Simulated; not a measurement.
# AlO+ (triplet): wB97M-V, B2PLYP over a scan of the distance Al1–O2, 6-31G

Aim: run AlO+ (triplet) with these functionals over a scan of the distance Al1–O2, and hold them against the top wave-function level at the same points.

Program: an electronic-structure code, Gaussian basis. Level of theory: 6-31G, all electrons in the functionals, frozen cores in the correlation of double hybrids and RPA. These are calculated values, not measurements.

Plan: wB97M-V, B2PLYP, at 1.389 Å; 1.522 Å; 1.733 Å; 1.920 Å; 2.166 Å; 2.424 Å; 2.745 Å; 3.283 Å; 3.853 Å; 4.691 Å; 5.869 Å.

38 further runs of the same task are left out: 18 for a known fault of the program, 17 that didn't finish, 3 set aside as unsound or not needed.

### Step 1. The geometry

The geometry derives from a PBE0/def2-TZVP stationary point (not a proven minimum). One bond is set to the value named and the two fragments are kept rigid.

2 atoms, charge 1, spin multiplicity 3.

Atoms are counted from 1 here; the program's logs count them from 0.

Bond lengths: Al1–O2 1.733 Å.

No dispersion term is added; wB97M-V holds VV10 nonlocal correlation.

The geometry shown and the zero of energy belong to the point 1.733 Å. The yardstick, FCI, and other wave-function levels (R restricted, U unrestricted, valence and pair active spaces) come from earlier runs.

### Step 2. wB97M-V, 1.389 Å

File in.yaml:

```yaml
crystal:
  periodic: [false, false, false]
  atoms:
    - {symbol: Al, position_ang: [0.000000, 0.000000, 0.000000]}
    - {symbol: O, position_ang: [0.000000, 0.000000, 1.389000]}
basis:
  gaussian: {orbitals: 6-31G}
total_charge: 1
magnetization: {spin_polarized: true, initial_magnetization: 2}
hamiltonian: {xc: {name: wB97M-V}}
output: {orbitals: {seedname: orbitals}}
```

The run is started by

```
dft run in.yaml --threads 1 --pin off --events-out ev --progress --plain --max-ram 2393MiB
```

Output, shortened:

```text
Functional definition: wB97M-V
  name "wB97M-V"
  cite "Mardirossian & Head-Gordon, J. Chem. Phys. 144, 214110 (2016) doi:10.1063/1.4952647"
  cite "Becke, J. Chem. Phys. 107, 8554 (1997) doi:10.1063/1.475007"
  cite "Vydrov & Van Voorhis, J. Chem. Phys. 133, 244103 (2010) doi:10.1063/1.3521275"
  # Of w^i u^j: cxij and so on, Table III.
[...]
  gx(w, u) = 1 - cx + cx01*u + cx10*w
  gss(w, u) = css00 + css04*u^4 + css10*w + css20*w^2 + css43*w^4*u^3
  gos(w, u) = cos00 + cos10*w + (cos20 + cos21*u)*w^2 + (cos60 + cos61*u)*w^6
[...]
      + integral(e_c_pw_mod_opposite_spin*gos(b97_w_opposite, b97_u_opposite)) + vv10(b, c)
218 factors; integrals over basis functions are off by at most 1.1e-4 eV
108 factors; integrals over basis functions are off by at most 2.6e-6 eV
[...]
mean field -8626.71879062 eV, -317.0260681553 hartree, gradient 1.4e-6 eV, S^2 2.002431; 1 other end points of the search recorded, 0 dependent functions left out
reference -8626.71883127 eV, -317.0260696491 hartree; 11, 9 occupied and 11, 13 virtual orbitals, 218 factors
Total energy: -8626.71883127 eV, -317.0260696491 hartree
```

Wall time 4.2 s (1 thread of Arm Neoverse V1, shared host).

From the report: ⟨S²⟩ of the determinant 2.002 (pure triplet: 2.00).

### Step 3. wB97M-V, 1.522 Å

in.yaml: that of step 2 with these lines changed.

```diff
@@ -4,3 +4,3 @@
     - {symbol: Al, position_ang: [0.000000, 0.000000, 0.000000]}
-    - {symbol: O, position_ang: [0.000000, 0.000000, 1.389000]}
+    - {symbol: O, position_ang: [0.000000, 0.000000, 1.522000]}
 basis:
```

The command is unchanged.

Output, shortened:

```text
Functional definition: wB97M-V
  name "wB97M-V"
  cite "Mardirossian & Head-Gordon, J. Chem. Phys. 144, 214110 (2016) doi:10.1063/1.4952647"
  cite "Becke, J. Chem. Phys. 107, 8554 (1997) doi:10.1063/1.475007"
  cite "Vydrov & Van Voorhis, J. Chem. Phys. 133, 244103 (2010) doi:10.1063/1.3521275"
  # Of w^i u^j: cxij and so on, Table III.
[...]
  gx(w, u) = 1 - cx + cx01*u + cx10*w
  gss(w, u) = css00 + css04*u^4 + css10*w + css20*w^2 + css43*w^4*u^3
  gos(w, u) = cos00 + cos10*w + (cos20 + cos21*u)*w^2 + (cos60 + cos61*u)*w^6
[...]
      + integral(e_c_pw_mod_opposite_spin*gos(b97_w_opposite, b97_u_opposite)) + vv10(b, c)
216 factors; integrals over basis functions are off by at most 1.2e-4 eV
108 factors; integrals over basis functions are off by at most 2.9e-6 eV
[...]
mean field -8629.19550767 eV, -317.1170858282 hartree, gradient 1.9e-5 eV, S^2 2.003908; 1 other end points of the search recorded, 0 dependent functions left out
reference -8629.19554840 eV, -317.1170873250 hartree; 11, 9 occupied and 11, 13 virtual orbitals, 216 factors
Total energy: -8629.19554840 eV, -317.1170873250 hartree
```

It took 3.4 s on 1 thread of Arm Neoverse V1, shared host.

From the report: ⟨S²⟩ of the determinant 2.004 (pure triplet: 2.00).

### Step 4. wB97M-V, 1.733 Å

File in.yaml:

```yaml
crystal:
  periodic: [false, false, false]
  atoms:
    - {symbol: Al, position_ang: [0.000000, 0.000000, 0.000000]}
    - {symbol: O, position_ang: [0.000000, 0.000000, 1.732900]}
basis:
  gaussian: {orbitals: 6-31G}
total_charge: 1
magnetization: {spin_polarized: true, initial_magnetization: 2}
hamiltonian: {xc: {name: wB97M-V}}
output: {forces: true, orbitals: {seedname: orbitals}}
```

Same command.

Output, shortened:

```text
Functional definition: wB97M-V
  name "wB97M-V"
  cite "Mardirossian & Head-Gordon, J. Chem. Phys. 144, 214110 (2016) doi:10.1063/1.4952647"
  cite "Becke, J. Chem. Phys. 107, 8554 (1997) doi:10.1063/1.475007"
  cite "Vydrov & Van Voorhis, J. Chem. Phys. 133, 244103 (2010) doi:10.1063/1.3521275"
  # Of w^i u^j: cxij and so on, Table III.
[...]
  gx(w, u) = 1 - cx + cx01*u + cx10*w
  gss(w, u) = css00 + css04*u^4 + css10*w + css20*w^2 + css43*w^4*u^3
  gos(w, u) = cos00 + cos10*w + (cos20 + cos21*u)*w^2 + (cos60 + cos61*u)*w^6
[...]
      + integral(e_c_pw_mod_opposite_spin*gos(b97_w_opposite, b97_u_opposite)) + vv10(b, c)
213 factors; integrals over basis functions are off by at most 1.5e-4 eV
108 factors; integrals over basis functions are off by at most 3.0e-6 eV
[...]
mean field -8630.64817427 eV, -317.1704703409 hartree, gradient 7.9e-5 eV, S^2 2.009468; 0 other end points of the search recorded, 0 dependent functions left out
[...]
reference -8630.64821434 eV, -317.1704718136 hartree; 11, 9 occupied and 11, 13 virtual orbitals, 213 factors
Total energy: -8630.64821434 eV, -317.1704718136 hartree
Atom 0 at     0.000000     0.000000     0.000000 Å, force    -0.000000     0.000000    -2.747587 eV/Å
Atom 1 at     0.000000     0.000000     1.732900 Å, force     0.000000    -0.000000     2.747587 eV/Å
Dipole moment:     0.000000    -0.000000    -0.992278 e Å
```

It took 3.2 s on 1 thread of Arm Neoverse V1, shared host.

From the report: ⟨S²⟩ of the determinant 2.009 (pure triplet: 2.00).

### Step 5. wB97M-V, 1.920 Å

File in.yaml:

```yaml
crystal:
  periodic: [false, false, false]
  atoms:
    - {symbol: Al, position_ang: [0.000000, 0.000000, 0.000000]}
    - {symbol: O, position_ang: [0.000000, 0.000000, 1.920000]}
basis:
  gaussian: {orbitals: 6-31G}
total_charge: 1
magnetization: {spin_polarized: true, initial_magnetization: 2}
hamiltonian: {xc: {name: wB97M-V}}
output: {orbitals: {seedname: orbitals}}
```

Same command.

Output, shortened:

```text
Functional definition: wB97M-V
  name "wB97M-V"
  cite "Mardirossian & Head-Gordon, J. Chem. Phys. 144, 214110 (2016) doi:10.1063/1.4952647"
  cite "Becke, J. Chem. Phys. 107, 8554 (1997) doi:10.1063/1.475007"
  cite "Vydrov & Van Voorhis, J. Chem. Phys. 133, 244103 (2010) doi:10.1063/1.3521275"
  # Of w^i u^j: cxij and so on, Table III.
[...]
  gx(w, u) = 1 - cx + cx01*u + cx10*w
  gss(w, u) = css00 + css04*u^4 + css10*w + css20*w^2 + css43*w^4*u^3
  gos(w, u) = cos00 + cos10*w + (cos20 + cos21*u)*w^2 + (cos60 + cos61*u)*w^6
[...]
      + integral(e_c_pw_mod_opposite_spin*gos(b97_w_opposite, b97_u_opposite)) + vv10(b, c)
213 factors; integrals over basis functions are off by at most 1.8e-4 eV
108 factors; integrals over basis functions are off by at most 3.2e-6 eV
[...]
mean field -8630.82155545 eV, -317.1768419819 hartree, gradient 2.7e-5 eV, S^2 2.018951; 1 other end points of the search recorded, 0 dependent functions left out
reference -8630.82159370 eV, -317.1768433876 hartree; 11, 9 occupied and 11, 13 virtual orbitals, 213 factors
Total energy: -8630.82159370 eV, -317.1768433876 hartree
```

Run time: 3.2 s. Hardware: 1 thread of Arm Neoverse V1, shared host.

From the report: ⟨S²⟩ of the determinant 2.019 (pure triplet: 2.00).

From 1.733 Å: -4.0 kcal/mol.

### Step 6. wB97M-V, 2.166 Å

in.yaml: that of step 5 with these lines changed.

```diff
@@ -4,3 +4,3 @@
     - {symbol: Al, position_ang: [0.000000, 0.000000, 0.000000]}
-    - {symbol: O, position_ang: [0.000000, 0.000000, 1.920000]}
+    - {symbol: O, position_ang: [0.000000, 0.000000, 2.166000]}
 basis:
```

The command is unchanged.

Output, shortened:

```text
Functional definition: wB97M-V
  name "wB97M-V"
  cite "Mardirossian & Head-Gordon, J. Chem. Phys. 144, 214110 (2016) doi:10.1063/1.4952647"
  cite "Becke, J. Chem. Phys. 107, 8554 (1997) doi:10.1063/1.475007"
  cite "Vydrov & Van Voorhis, J. Chem. Phys. 133, 244103 (2010) doi:10.1063/1.3521275"
  # Of w^i u^j: cxij and so on, Table III.
[...]
  gx(w, u) = 1 - cx + cx01*u + cx10*w
  gss(w, u) = css00 + css04*u^4 + css10*w + css20*w^2 + css43*w^4*u^3
  gos(w, u) = cos00 + cos10*w + (cos20 + cos21*u)*w^2 + (cos60 + cos61*u)*w^6
[...]
      + integral(e_c_pw_mod_opposite_spin*gos(b97_w_opposite, b97_u_opposite)) + vv10(b, c)
213 factors; integrals over basis functions are off by at most 2.0e-4 eV
108 factors; integrals over basis functions are off by at most 2.6e-6 eV
[...]
mean field -8630.65244987 eV, -317.1706274664 hartree, gradient 4.3e-6 eV, S^2 2.024523; 1 other end points of the search recorded, 0 dependent functions left out
reference -8630.65248651 eV, -317.1706288129 hartree; 11, 9 occupied and 11, 13 virtual orbitals, 213 factors
Total energy: -8630.65248651 eV, -317.1706288129 hartree
```

Wall time 4.3 s (1 thread of Arm Neoverse V1, shared host).

From the report: ⟨S²⟩ of the determinant 2.025 (pure triplet: 2.00).

From 1.733 Å: -0.1 kcal/mol.

### Step 7. wB97M-V, 2.424 Å

in.yaml: that of step 6 with these lines changed.

```diff
@@ -4,3 +4,3 @@
     - {symbol: Al, position_ang: [0.000000, 0.000000, 0.000000]}
-    - {symbol: O, position_ang: [0.000000, 0.000000, 2.166000]}
+    - {symbol: O, position_ang: [0.000000, 0.000000, 2.424000]}
 basis:
```

Launched as before.

Output, shortened:

```text
Functional definition: wB97M-V
  name "wB97M-V"
  cite "Mardirossian & Head-Gordon, J. Chem. Phys. 144, 214110 (2016) doi:10.1063/1.4952647"
  cite "Becke, J. Chem. Phys. 107, 8554 (1997) doi:10.1063/1.475007"
  cite "Vydrov & Van Voorhis, J. Chem. Phys. 133, 244103 (2010) doi:10.1063/1.3521275"
  # Of w^i u^j: cxij and so on, Table III.
[...]
  gx(w, u) = 1 - cx + cx01*u + cx10*w
  gss(w, u) = css00 + css04*u^4 + css10*w + css20*w^2 + css43*w^4*u^3
  gos(w, u) = cos00 + cos10*w + (cos20 + cos21*u)*w^2 + (cos60 + cos61*u)*w^6
[...]
      + integral(e_c_pw_mod_opposite_spin*gos(b97_w_opposite, b97_u_opposite)) + vv10(b, c)
213 factors; integrals over basis functions are off by at most 2.1e-4 eV
108 factors; integrals over basis functions are off by at most 2.7e-6 eV
[...]
mean field -8630.62349693 eV, -317.1695634653 hartree, gradient 1.4e-6 eV, S^2 2.005623; 2 other end points of the search recorded, 0 dependent functions left out
reference -8630.62353290 eV, -317.1695647873 hartree; 11, 9 occupied and 11, 13 virtual orbitals, 213 factors
Total energy: -8630.62353290 eV, -317.1695647873 hartree
```

Run time: 9.5 s. Hardware: 1 thread of Arm Neoverse V1, shared host.

From the report: ⟨S²⟩ of the determinant 2.006 (pure triplet: 2.00).

From 1.733 Å: +0.6 kcal/mol.

### Step 8. wB97M-V, 2.745 Å

in.yaml: that of step 7 with these lines changed.

```diff
@@ -4,3 +4,3 @@
     - {symbol: Al, position_ang: [0.000000, 0.000000, 0.000000]}
-    - {symbol: O, position_ang: [0.000000, 0.000000, 2.424000]}
+    - {symbol: O, position_ang: [0.000000, 0.000000, 2.745000]}
 basis:
```

Launched as before.

Output, shortened:

```text
Functional definition: wB97M-V
  name "wB97M-V"
  cite "Mardirossian & Head-Gordon, J. Chem. Phys. 144, 214110 (2016) doi:10.1063/1.4952647"
  cite "Becke, J. Chem. Phys. 107, 8554 (1997) doi:10.1063/1.475007"
  cite "Vydrov & Van Voorhis, J. Chem. Phys. 133, 244103 (2010) doi:10.1063/1.3521275"
  # Of w^i u^j: cxij and so on, Table III.
[...]
  gx(w, u) = 1 - cx + cx01*u + cx10*w
  gss(w, u) = css00 + css04*u^4 + css10*w + css20*w^2 + css43*w^4*u^3
  gos(w, u) = cos00 + cos10*w + (cos20 + cos21*u)*w^2 + (cos60 + cos61*u)*w^6
[...]
      + integral(e_c_pw_mod_opposite_spin*gos(b97_w_opposite, b97_u_opposite)) + vv10(b, c)
213 factors; integrals over basis functions are off by at most 2.4e-4 eV
108 factors; integrals over basis functions are off by at most 2.7e-6 eV
[...]
mean field -8630.70927825 eV, -317.1727158708 hartree, gradient 4.8e-6 eV, S^2 2.005619; 2 other end points of the search recorded, 0 dependent functions left out
reference -8630.70931405 eV, -317.1727171865 hartree; 11, 9 occupied and 11, 13 virtual orbitals, 213 factors
Total energy: -8630.70931405 eV, -317.1727171865 hartree
```

Wall time 7.5 s (1 thread of Arm Neoverse V1, shared host).

From the report: ⟨S²⟩ of the determinant 2.006 (pure triplet: 2.00).

From 1.733 Å: -1.4 kcal/mol.

### Step 9. wB97M-V, 3.283 Å

in.yaml: that of step 8 with these lines changed.

```diff
@@ -4,3 +4,3 @@
     - {symbol: Al, position_ang: [0.000000, 0.000000, 0.000000]}
-    - {symbol: O, position_ang: [0.000000, 0.000000, 2.745000]}
+    - {symbol: O, position_ang: [0.000000, 0.000000, 3.283000]}
 basis:
```

Same command.

Output, shortened:

```text
Functional definition: wB97M-V
  name "wB97M-V"
  cite "Mardirossian & Head-Gordon, J. Chem. Phys. 144, 214110 (2016) doi:10.1063/1.4952647"
  cite "Becke, J. Chem. Phys. 107, 8554 (1997) doi:10.1063/1.475007"
  cite "Vydrov & Van Voorhis, J. Chem. Phys. 133, 244103 (2010) doi:10.1063/1.3521275"
  # Of w^i u^j: cxij and so on, Table III.
[...]
  gx(w, u) = 1 - cx + cx01*u + cx10*w
  gss(w, u) = css00 + css04*u^4 + css10*w + css20*w^2 + css43*w^4*u^3
  gos(w, u) = cos00 + cos10*w + (cos20 + cos21*u)*w^2 + (cos60 + cos61*u)*w^6
[...]
      + integral(e_c_pw_mod_opposite_spin*gos(b97_w_opposite, b97_u_opposite)) + vv10(b, c)
213 factors; integrals over basis functions are off by at most 3.7e-4 eV
108 factors; integrals over basis functions are off by at most 2.6e-6 eV
[...]
mean field -8630.64538418 eV, -317.1703678072 hartree, gradient 2.4e-6 eV, S^2 2.004528; 2 other end points of the search recorded, 0 dependent functions left out
reference -8630.64542084 eV, -317.1703691542 hartree; 11, 9 occupied and 11, 13 virtual orbitals, 213 factors
Total energy: -8630.64542084 eV, -317.1703691542 hartree
```

Wall time 7.5 s (1 thread of Arm Neoverse V1, shared host).

From the report: ⟨S²⟩ of the determinant 2.005 (pure triplet: 2.00).

From 1.733 Å: +0.1 kcal/mol.

### Step 10. wB97M-V, 3.853 Å

File in.yaml:

```yaml
crystal:
  periodic: [false, false, false]
  atoms:
    - {symbol: Al, position_ang: [0.000000, 0.000000, 0.000000]}
    - {symbol: O, position_ang: [0.000000, 0.000000, 3.853000]}
basis:
  gaussian: {orbitals: 6-31G}
total_charge: 1
magnetization: {spin_polarized: true, initial_magnetization: 2}
hamiltonian: {xc: {name: wB97M-V}}
output: {forces: true, orbitals: {seedname: orbitals}}
```

The command is unchanged.

Output, shortened:

```text
Functional definition: wB97M-V
  name "wB97M-V"
  cite "Mardirossian & Head-Gordon, J. Chem. Phys. 144, 214110 (2016) doi:10.1063/1.4952647"
  cite "Becke, J. Chem. Phys. 107, 8554 (1997) doi:10.1063/1.475007"
  cite "Vydrov & Van Voorhis, J. Chem. Phys. 133, 244103 (2010) doi:10.1063/1.3521275"
  # Of w^i u^j: cxij and so on, Table III.
[...]
  gx(w, u) = 1 - cx + cx01*u + cx10*w
  gss(w, u) = css00 + css04*u^4 + css10*w + css20*w^2 + css43*w^4*u^3
  gos(w, u) = cos00 + cos10*w + (cos20 + cos21*u)*w^2 + (cos60 + cos61*u)*w^6
[...]
      + integral(e_c_pw_mod_opposite_spin*gos(b97_w_opposite, b97_u_opposite)) + vv10(b, c)
213 factors; integrals over basis functions are off by at most 3.6e-4 eV
108 factors; integrals over basis functions are off by at most 2.7e-6 eV
[...]
mean field -8630.56313341 eV, -317.1673451470 hartree, gradient 5.2e-6 eV, S^2 2.003372; 2 other end points of the search recorded, 0 dependent functions left out
[...]
reference -8630.56317049 eV, -317.1673465096 hartree; 11, 9 occupied and 11, 13 virtual orbitals, 213 factors
Total energy: -8630.56317049 eV, -317.1673465096 hartree
Atom 0 at     0.000000     0.000000     0.000000 Å, force    -0.000000    -0.000000     0.123361 eV/Å
Atom 1 at     0.000000     0.000000     3.853000 Å, force     0.000000     0.000000    -0.123361 eV/Å
Dipole moment:     0.000000     0.000000    -1.385912 e Å
```

Run time: 8 s. Hardware: 1 thread of Arm Neoverse V1, shared host.

From the report: ⟨S²⟩ of the determinant 2.003 (pure triplet: 2.00).

From 1.733 Å: +2.0 kcal/mol.

### Step 11. wB97M-V, 4.691 Å

in.yaml: that of step 10 with these lines changed.

```diff
@@ -4,3 +4,3 @@
     - {symbol: Al, position_ang: [0.000000, 0.000000, 0.000000]}
-    - {symbol: O, position_ang: [0.000000, 0.000000, 3.853000]}
+    - {symbol: O, position_ang: [0.000000, 0.000000, 4.691000]}
 basis:
```

Launched as before.

Output, shortened:

```text
Functional definition: wB97M-V
  name "wB97M-V"
  cite "Mardirossian & Head-Gordon, J. Chem. Phys. 144, 214110 (2016) doi:10.1063/1.4952647"
  cite "Becke, J. Chem. Phys. 107, 8554 (1997) doi:10.1063/1.475007"
  cite "Vydrov & Van Voorhis, J. Chem. Phys. 133, 244103 (2010) doi:10.1063/1.3521275"
  # Of w^i u^j: cxij and so on, Table III.
[...]
  gx(w, u) = 1 - cx + cx01*u + cx10*w
  gss(w, u) = css00 + css04*u^4 + css10*w + css20*w^2 + css43*w^4*u^3
  gos(w, u) = cos00 + cos10*w + (cos20 + cos21*u)*w^2 + (cos60 + cos61*u)*w^6
[...]
      + integral(e_c_pw_mod_opposite_spin*gos(b97_w_opposite, b97_u_opposite)) + vv10(b, c)
213 factors; integrals over basis functions are off by at most 3.5e-4 eV
108 factors; integrals over basis functions are off by at most 3.1e-6 eV
[...]
mean field -8630.48083022 eV, -317.1643205606 hartree, gradient 1.9e-8 eV, S^2 2.002412; 2 other end points of the search recorded, 0 dependent functions left out
[...]
reference -8630.48086810 eV, -317.1643219526 hartree; 11, 9 occupied and 11, 13 virtual orbitals, 213 factors
Total energy: -8630.48086810 eV, -317.1643219526 hartree
Atom 0 at     0.000000     0.000000     0.000000 Å, force    -0.000000     0.000000     0.073259 eV/Å
Atom 1 at     0.000000     0.000000     4.691000 Å, force     0.000000    -0.000000    -0.073259 eV/Å
Dipole moment:    -0.000000     0.000000    -1.754201 e Å
```

Wall time 11 s (1 thread of Arm Neoverse V1, shared host).

From the report: ⟨S²⟩ of the determinant 2.002 (pure triplet: 2.00).

From 1.733 Å: +3.9 kcal/mol.

### Step 12. wB97M-V, 5.869 Å

in.yaml: that of step 11 with these lines changed.

```diff
@@ -4,3 +4,3 @@
     - {symbol: Al, position_ang: [0.000000, 0.000000, 0.000000]}
-    - {symbol: O, position_ang: [0.000000, 0.000000, 4.691000]}
+    - {symbol: O, position_ang: [0.000000, 0.000000, 5.869000]}
 basis:
```

Launched as before.

Output, shortened:

```text
Functional definition: wB97M-V
  name "wB97M-V"
  cite "Mardirossian & Head-Gordon, J. Chem. Phys. 144, 214110 (2016) doi:10.1063/1.4952647"
  cite "Becke, J. Chem. Phys. 107, 8554 (1997) doi:10.1063/1.475007"
  cite "Vydrov & Van Voorhis, J. Chem. Phys. 133, 244103 (2010) doi:10.1063/1.3521275"
  # Of w^i u^j: cxij and so on, Table III.
[...]
  gx(w, u) = 1 - cx + cx01*u + cx10*w
  gss(w, u) = css00 + css04*u^4 + css10*w + css20*w^2 + css43*w^4*u^3
  gos(w, u) = cos00 + cos10*w + (cos20 + cos21*u)*w^2 + (cos60 + cos61*u)*w^6
[...]
      + integral(e_c_pw_mod_opposite_spin*gos(b97_w_opposite, b97_u_opposite)) + vv10(b, c)
213 factors; integrals over basis functions are off by at most 1.3e-4 eV
108 factors; integrals over basis functions are off by at most 3.1e-6 eV
[...]
mean field -8630.43298959 eV, -317.1625624500 hartree, gradient 1.8e-6 eV, S^2 2.001990; 3 other end points of the search recorded, 0 dependent functions left out
[...]
reference -8630.43302900 eV, -317.1625638983 hartree; 11, 9 occupied and 11, 13 virtual orbitals, 213 factors
Total energy: -8630.43302900 eV, -317.1625638983 hartree
Atom 0 at     0.000000     0.000000     0.000000 Å, force    -0.000000     0.000000     0.016831 eV/Å
Atom 1 at     0.000000     0.000000     5.869000 Å, force     0.000000    -0.000000    -0.016831 eV/Å
Dipole moment:    -0.000000    -0.000000    -2.228679 e Å
```

It took 9.5 s on 1 thread of Arm Neoverse V1, shared host.

From the report: ⟨S²⟩ of the determinant 2.002 (pure triplet: 2.00).

From 1.733 Å: +5.0 kcal/mol.

### Step 13. B2PLYP, 1.389 Å

File in.yaml:

```yaml
crystal:
  periodic: [false, false, false]
  atoms:
    - {symbol: Al, position_ang: [0.000000, 0.000000, 0.000000]}
    - {symbol: O, position_ang: [0.000000, 0.000000, 1.389000]}
basis:
  gaussian: {orbitals: 6-31G}
total_charge: 1
magnetization: {spin_polarized: true, initial_magnetization: 2}
hamiltonian: {xc: {name: B2PLYP}}
correlation: {electrons: outside_noble_gas}
```

Same command.

Output, shortened:

```text
Functional definition: B2PLYP
  name "B2PLYP"
  cite "Grimme, J. Chem. Phys. 124, 034108 (2006) doi:10.1063/1.2148954"
  cite "Becke, Phys. Rev. A 38, 3098 (1988) doi:10.1103/PhysRevA.38.3098"
  cite "Lee, Yang & Parr, Phys. Rev. B 37, 785 (1988) doi:10.1103/PhysRevB.37.785"
[...]
218 factors; integrals over basis functions are off by at most 1.1e-4 eV
[...]
mean field -8621.36767078 eV, -316.8294181284 hartree, gradient 3.7e-6 eV, S^2 2.002576; 4 other end points of the search recorded, 0 dependent functions left out
6 core orbitals not correlated: weight in the atoms' cores, before any rotation towards them, 0.999 or more for the frozen orbitals, at most 0.001 for the correlated occupied ones
reference -8621.36778621 eV, -316.8294223701 hartree; 5, 3 occupied and 11, 13 virtual orbitals, 218 factors
second order -3.32642831 eV of doubles, -0.00000000 eV of singles
Total energy: -8622.26592185 eV, -316.8624282462 hartree
```

Wall time 1.9 s (1 thread of Arm Neoverse V1, shared host).

From the report: ⟨S²⟩ of the determinant 2.003 (pure triplet: 2.00).

(Part 1 of 2 ends here.)
